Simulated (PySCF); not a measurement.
# NH₂ radical: fields and orbitals

Aim: take NH₂ radical and see where an electron leaves and enters, analyse its density (charges, bond critical points, surface potential) and measure its response to a uniform field.

Method: levels as typed in each script, gas phase, geometry from GFN2-xTB; program: PySCF 2.14.0.

## Step 1: Starting geometry

SMILES `[NH2]`, 3 atoms, charge 0, spin multiplicity 2.

Bond lengths: N1–H2 1.014 Å, N1–H3 1.014 Å. Angles: H2–N1–H3 109.8°.

Geometry (Å):

```xyz
3

N     0.0000    0.1295    0.0000
H     0.8300   -0.4533    0.0000
H    -0.8300   -0.4533    0.0000
```

## Step 2: Removing and adding an electron (TPSSh/aug-cc-pvdz)

Contents of input.py:

```python
import numpy as np
from pyscf import gto, scf, dft
from pyscf.scf import atom_ks, atom_hf
from scipy.linalg import block_diag

def solve(mol, dm0=None, hcore=None):
    mf = (dft.UKS if mol.spin else dft.RKS)(mol, xc='tpssh')
    mf.grids.level = 3
    mf = mf.density_fit(auxbasis='def2-universal-jkfit')
    mf.conv_tol, mf.max_cycle = 1e-8, 80
    if hcore is not None:
        mf.get_hcore = lambda *args: hcore
    mf.kernel(dm0)
    if not mf.converged:
        mf = mf.newton().run(mf.mo_coeff, mf.mo_occ, max_cycle=30)
    assert mf.converged, 'SCF not converged'
    return mf

mol = gto.M(atom='''
N      0.00000     0.12952     0.00000
H      0.82998    -0.45331     0.00000
H     -0.82999    -0.45331     0.00000
''', basis='aug-cc-pvdz', charge=0, spin=1, verbose=4)
mf = solve(mol)
out = dict(e0=mf.e_tot, dm0=mf.make_rdm1(), c=mf.mo_coeff, occ=mf.mo_occ, eps=mf.mo_energy)
for name, dq, spin in [('cation', 1, 0), ('anion', -1, 0)]:
    ion = mol.copy().set(charge=mol.charge + dq, spin=spin).build()
    mi = solve(ion)
    if spin and dq > 0 and mol.nao < 130:
        c, _, stable, _ = mi.stability(return_status=True)
        if not stable:
            mi = solve(ion, mi.make_rdm1(c, mi.mo_occ))
    print(name, 'vertical energy change / eV', (mi.e_tot - mf.e_tot) * 27.211386)
    out.update({'e_' + name: mi.e_tot, 'dm_' + name: mi.make_rdm1(), 's2_' + name: mi.spin_square()[0], 'eps_' + name: mi.mo_energy, 'occ_' + name: mi.mo_occ})
# spherically averaged free atoms, for the promolecule
atm = atom_ks.get_atm_nrks(mol, xc='tpssh')
pro = block_diag(*[(atm[a[0]][2] * atm[a[0]][3]) @ atm[a[0]][2].T for a in mol._atom])
np.savez('result.npz', pro=pro, **out)
```

Launch:

```
OMP_NUM_THREADS=1 python input.py
```

What it wrote:

```text
[ENV] PYSCF_TMPDIR <dir>
[ENV] PYSCF_MAX_MEMORY 1650
[INPUT] verbose = 4
[INPUT] num. atoms = 3
[INPUT] num. electrons = 9
[INPUT] charge = 0
[INPUT] spin (= nelec alpha-beta = 2S) = 1
[INPUT] symmetry False subgroup None
[INPUT] Mole.unit = angstrom
[INPUT] Symbol           X                Y                Z      unit          X                Y                Z       unit  Magmom
[INPUT]  1 N      0.000000000000   0.129520000000   0.000000000000 AA    0.000000000000   0.244757327654   0.000000000000 Bohr   0.0
[INPUT]  2 H      0.829980000000  -0.453310000000   0.000000000000 AA    1.568434888867  -0.856631749527   0.000000000000 Bohr   0.0
[INPUT]  3 H     -0.829990000000  -0.453310000000   0.000000000000 AA   -1.568453786128  -0.856631749527   0.000000000000 Bohr   0.0

nuclear repulsion = 7.62366754462386
number of shells = 18
number of NR pGTOs = 57
number of NR cGTOs = 41
basis = aug-cc-pvdz
ecp = {}

******** <class 'pyscf.df.df_jk.DFUKS'> ********
method = DFUKS
initial guess = minao
damping factor = 0
level_shift factor = 0
DIIS = <class 'pyscf.scf.diis.CDIIS'>
diis_start_cycle = 1
diis_space = 8
diis_damp = 0
SCF conv_tol = 1e-08
SCF conv_tol_grad = None
SCF max_cycles = 80
direct_scf = False
number electrons alpha = 5  beta = 4
XC library pyscf.dft.libxc version 7.0.0
    S. Lehtola, C. Steigemann, M. J.T. Oliveira, and M. A.L. Marques.,  SoftwareX 7, 1–5 (2018)
XC functionals = tpssh
    V. N. Staroverov, G. E. Scuseria, J. Tao, and J. P. Perdew.,  J. Chem. Phys. 119, 12129 (2003)
radial grids:
    Treutler-Ahlrichs [JCP 102, 346 (1995); DOI:10.1063/1.469408] (M4) radial grids

becke partition: Becke, JCP 88, 2547 (1988); DOI:10.1063/1.454033
pruning grids: <function nwchem_prune at 0x731fa325b740>
grids dens level: 3
symmetrized grids: False
atomic radii adjust function: <function treutler_atomic_radii_adjust at 0x731fa325bce0>
small_rho_cutoff = 0
Set gradient conv threshold to 0.0001
tot grids = 33520
******** <class 'pyscf.df.df.DF'> ********
auxbasis = def2-universal-jkfit
init E= -55.7617675868228
[... the frontier-level lines of each cycle are left out ...]


cycle= 1 E= -55.879528262323  delta_E= -0.118  |g|= 0.135  |ddm|= 1.11
cycle= 2 E= -55.8805708230503  delta_E= -0.00104  |g|= 0.135  |ddm|= 0.185
cycle= 3 E= -55.8893393098646  delta_E= -0.00877  |g|= 0.0254  |ddm|= 0.104
cycle= 4 E= -55.8896584602151  delta_E= -0.000319  |g|= 0.00451  |ddm|= 0.0188
cycle= 5 E= -55.8896739238772  delta_E= -1.55e-05  |g|= 0.000928  |ddm|= 0.00504
cycle= 6 E= -55.8896752043147  delta_E= -1.28e-06  |g|= 0.000148  |ddm|= 0.00215
cycle= 7 E= -55.8896752410692  delta_E= -3.68e-08  |g|= 1.46e-05  |ddm|= 0.000399
cycle= 8 E= -55.8896752414018  delta_E= -3.33e-10  |g|= 1.62e-06  |ddm|= 4.12e-05
Extra cycle  E= -55.8896752414043  delta_E= -2.54e-12  |g|= 7.43e-07  |ddm|= 2.91e-06
converged SCF energy = -55.8896752414043  <S^2> = 0.75361567  2S+1 = 2.0036124

******** <class 'pyscf.df.df_jk.DFRKS'> ********
method = DFRKS
initial guess = minao
damping factor = 0
level_shift factor = 0
DIIS = <class 'pyscf.scf.diis.CDIIS'>
diis_start_cycle = 1
diis_space = 8
diis_damp = 0
SCF conv_tol = 1e-08
SCF conv_tol_grad = None
SCF max_cycles = 80
direct_scf = False
XC library pyscf.dft.libxc version 7.0.0
    S. Lehtola, C. Steigemann, M. J.T. Oliveira, and M. A.L. Marques.,  SoftwareX 7, 1–5 (2018)
XC functionals = tpssh
    V. N. Staroverov, G. E. Scuseria, J. Tao, and J. P. Perdew.,  J. Chem. Phys. 119, 12129 (2003)
radial grids:
    Treutler-Ahlrichs [JCP 102, 346 (1995); DOI:10.1063/1.469408] (M4) radial grids

becke partition: Becke, JCP 88, 2547 (1988); DOI:10.1063/1.454033
pruning grids: <function nwchem_prune at 0x731fa325b740>
grids dens level: 3
symmetrized grids: False
atomic radii adjust function: <function treutler_atomic_radii_adjust at 0x731fa325bce0>
small_rho_cutoff = 0
Set gradient conv threshold to 0.0001
Initial guess from minao.
tot grids = 33520
******** <class 'pyscf.df.df.DF'> ********
auxbasis = def2-universal-jkfit
init E= -55.7617675868228
cycle= 1 E= -55.3754761396607  delta_E= 0.386  |g|= 0.399  |ddm|=  1.6
cycle= 2 E= -55.3946096816828  delta_E= -0.0191  |g|= 0.335  |ddm|= 0.56
cycle= 3 E= -55.4203074338254  delta_E= -0.0257  |g|= 0.0204  |ddm|= 0.245
cycle= 4 E= -55.4204035815254  delta_E= -9.61e-05  |g|= 0.00463  |ddm|= 0.0153
cycle= 5 E= -55.4204087419373  delta_E= -5.16e-06  |g|= 4.81e-05  |ddm|= 0.00306
cycle= 6 E= -55.4204087426523  delta_E= -7.15e-10  |g|= 4.3e-06  |ddm|= 5.7e-05
Extra cycle  E= -55.4204087426547  delta_E= -2.44e-12  |g|= 3.46e-06  |ddm|= 6.5e-06
converged SCF energy = -55.4204087426547
cation vertical energy change / eV 12.769391834342844

******** <class 'pyscf.df.df_jk.DFRKS'> ********
method = DFRKS
initial guess = minao
damping factor = 0
level_shift factor = 0
DIIS = <class 'pyscf.scf.diis.CDIIS'>
diis_start_cycle = 1
diis_space = 8
diis_damp = 0
SCF conv_tol = 1e-08
SCF conv_tol_grad = None
SCF max_cycles = 80
direct_scf = False
XC library pyscf.dft.libxc version 7.0.0
    S. Lehtola, C. Steigemann, M. J.T. Oliveira, and M. A.L. Marques.,  SoftwareX 7, 1–5 (2018)
XC functionals = tpssh
    V. N. Staroverov, G. E. Scuseria, J. Tao, and J. P. Perdew.,  J. Chem. Phys. 119, 12129 (2003)
radial grids:
    Treutler-Ahlrichs [JCP 102, 346 (1995); DOI:10.1063/1.469408] (M4) radial grids

becke partition: Becke, JCP 88, 2547 (1988); DOI:10.1063/1.454033
pruning grids: <function nwchem_prune at 0x731fa325b740>
grids dens level: 3
symmetrized grids: False
atomic radii adjust function: <function treutler_atomic_radii_adjust at 0x731fa325bce0>
small_rho_cutoff = 0
Set gradient conv threshold to 0.0001
tot grids = 33520
******** <class 'pyscf.df.df.DF'> ********
auxbasis = def2-universal-jkfit
init E= -55.7617675868228
cycle= 1 E= -55.7460861948095  delta_E= 0.0157  |g|= 0.743  |ddm|= 1.54
cycle= 2 E= -52.7243457489841  delta_E= 3.02  |g|= 1.98  |ddm|= 59.8
cycle= 3 E= -55.8410789339793  delta_E= -3.12  |g|= 0.452  |ddm|= 59.8
cycle= 4 E= -55.9077564953738  delta_E= -0.0667  |g|= 0.0416  |ddm|= 0.548
cycle= 5 E= -55.9079285754005  delta_E= -0.000172  |g|= 0.0322  |ddm|= 0.07
cycle= 6 E= -55.9081995805366  delta_E= -0.000271  |g|= 0.00689  |ddm|= 0.0222
cycle= 7 E= -55.908211982344  delta_E= -1.24e-05  |g|= 0.000759  |ddm|= 0.00532
cycle= 8 E= -55.9082121370517  delta_E= -1.55e-07  |g|= 1.77e-05  |ddm|= 0.000734
cycle= 9 E= -55.9082121371498  delta_E= -9.81e-11  |g|= 9.12e-07  |ddm|= 3.48e-05
Extra cycle  E= -55.9082121371502  delta_E= -4.12e-13  |g|= 7.48e-07  |ddm|= 3.42e-06
converged SCF energy = -55.9082121371502
anion vertical energy change / eV -0.5044146253837269
Spherically averaged atomic KS for {'N', 'H'}

******** <class 'pyscf.scf.atom_ks.AtomSphAverageRKS'> ********
method = AtomSphAverageRKS
initial guess = vsap
damping factor = 0
level_shift factor = 0
diis_start_cycle = 1
diis_space = 12
SCF conv_tol = 1e-09
SCF conv_tol_grad = None
SCF max_cycles = 50
direct_scf = True
direct_scf_tol = 1e-13
XC library pyscf.dft.libxc version 7.0.0
    S. Lehtola, C. Steigemann, M. J.T. Oliveira, and M. A.L. Marques.,  SoftwareX 7, 1–5 (2018)
XC functionals = tpssh
    V. N. Staroverov, G. E. Scuseria, J. Tao, and J. P. Perdew.,  J. Chem. Phys. 119, 12129 (2003)
radial grids:
    Treutler-Ahlrichs [JCP 102, 346 (1995); DOI:10.1063/1.469408] (M4) radial grids

becke partition: Becke, JCP 88, 2547 (1988); DOI:10.1063/1.454033
pruning grids: <function nwchem_prune at 0x731fa325b740>
grids dens level: 3
symmetrized grids: False
atomic radii adjust function: <function treutler_atomic_radii_adjust at 0x731fa325bce0>
User specified grid scheme (100, 434)
small_rho_cutoff = 0
Set gradient conv threshold to 3.16228e-05
tot grids = 24536
init E= -46.7803111918316
cycle= 1 E= -46.7897860128359  delta_E= -0.00947  |g|=    0  |ddm|= 0.374
cycle= 2 E= -46.7927352846585  delta_E= -0.00295  |g|=    0  |ddm|= 0.303
cycle= 3 E= -46.8042479472842  delta_E= -0.0115  |g|=    0  |ddm|= 0.152
cycle= 4 E= -46.8042653218855  delta_E= -1.74e-05  |g|=    0  |ddm|= 0.0197
cycle= 5 E= -46.8043100672772  delta_E= -4.47e-05  |g|=    0  |ddm|= 0.00974
cycle= 6 E= -46.804310169543  delta_E= -1.02e-07  |g|=    0  |ddm|= 0.00149
cycle= 7 E= -46.8043104288717  delta_E= -2.59e-07  |g|=    0  |ddm|= 0.000742
cycle= 8 E= -46.8043104294653  delta_E= -5.94e-10  |g|=    0  |ddm|= 0.000113
Extra cycle  E= -46.8043104298918  delta_E= -4.27e-10  |g|=    0  |ddm|= 9.58e-05
Atomic HF for atom  N  converged. SCF energy = -46.8043104298918

******** <class 'pyscf.scf.atom_ks.AtomSphAverageRKS'> ********
method = AtomSphAverageRKS
initial guess = vsap
damping factor = 0
level_shift factor = 0
diis_start_cycle = 1
diis_space = 12
SCF conv_tol = 1e-09
SCF conv_tol_grad = None
SCF max_cycles = 50
direct_scf = True
direct_scf_tol = 1e-13
XC library pyscf.dft.libxc version 7.0.0
    S. Lehtola, C. Steigemann, M. J.T. Oliveira, and M. A.L. Marques.,  SoftwareX 7, 1–5 (2018)
XC functionals = tpssh
    V. N. Staroverov, G. E. Scuseria, J. Tao, and J. P. Perdew.,  J. Chem. Phys. 119, 12129 (2003)
radial grids:
    Treutler-Ahlrichs [JCP 102, 346 (1995); DOI:10.1063/1.469408] (M4) radial grids

becke partition: Becke, JCP 88, 2547 (1988); DOI:10.1063/1.454033
pruning grids: <function nwchem_prune at 0x731fa325b740>
grids dens level: 3
symmetrized grids: False
atomic radii adjust function: <function treutler_atomic_radii_adjust at 0x731fa325bce0>
User specified grid scheme (100, 434)
small_rho_cutoff = 0
Set gradient conv threshold to 3.16228e-05
tot grids = 26240
init E= 7.19769209222784
cycle= 1 E= 7.17480411400998  delta_E= -0.0229  |g|=    0  |ddm|= 0.335
cycle= 2 E= 7.17455183340217  delta_E= -0.000252  |g|=    0  |ddm|= 0.0352
cycle= 3 E= 7.17454861893976  delta_E= -3.21e-06  |g|=    0  |ddm|= 0.00399
cycle= 4 E= 7.17454857832988  delta_E= -4.06e-08  |g|=    0  |ddm|= 0.00045
cycle= 5 E= 7.17454857781486  delta_E= -5.15e-10  |g|=    0  |ddm|= 5.05e-05
Extra cycle  E= 7.17454857780834  delta_E= -6.52e-12  |g|=    0  |ddm|= 5.69e-06
Atomic HF for atom  H  converged. SCF energy = 7.17454857780834
```

Run time: 7.6 s. Hardware: 1 thread of Intel Xeon 6975P-C (Granite Rapids), shared host; peak memory 0.18 GiB.

The free atoms at the end serve only for the promolecule density; their printed energies are not used.

## Step 3: What the saved matrices give

Fukui function at fixed geometry.

f⁻ (Hirshfeld-condensed), largest first: N1 (0.65) and H2 and H3 (0.17 each); the vertical ionisation energy is 12.77 eV (to the singlet cation, which needn't be its lowest state). Orbital relaxation makes it negative in places (0.18 e in all).

```json
{"atom": "N1", "f⁻": "+0.65", "f⁺": "+0.57", "charge": "−0.19"}
{"atom": "H2", "f⁻": "+0.17", "f⁺": "+0.21", "charge": "+0.10"}
{"atom": "H3", "f⁻": "+0.17", "f⁺": "+0.21", "charge": "+0.10"}
```

(Continued in part 2 of 3.)
